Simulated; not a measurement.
AlNi (CsCl type, Pm-3m), LDA (plane waves, PAW), all energies at zero smearing, with the estimated change up to a 700 eV cutoff added, with one set of potentials and settings (totals compare only within such a set). Cell of 2 atoms (1 Al, 1 Ni): -6287.666 eV.

```csv
element,reference phase,E (eV/atom)
Al,"Fm-3m, 1 atoms in the cell",-512.8755
Ni,"Fm-3m, 1 atoms in the cell, spin-polarised",-5773.3813
```

Formation energy per atom, worked out: (-6287.666 − 1×(-512.8755) − 1×(-5773.3813))/2 = -0.704 eV/atom (-68 kJ per mol of atoms), at 0 K, without zero-point energy or fitted corrections.

Measured, for comparison: ΔH_f (eV/atom) -0.64 [room temperature; 298 K; as given in Amanda Wang, Ryan Kingsbury, Matthew McDermott et al., Scientific Reports (2021), doi:10.1038/s41598-021-94550-5] against -0.70. The calculation is for a static lattice.

The cell was relaxed with LDA under the symmetry of its start; of distortions, only those at the zone centre were tested. The run is not spin-polarised. The references are the lowest solids computed at this level, not always the standard phases.

Potentials: the later of the program's two PAW sets.
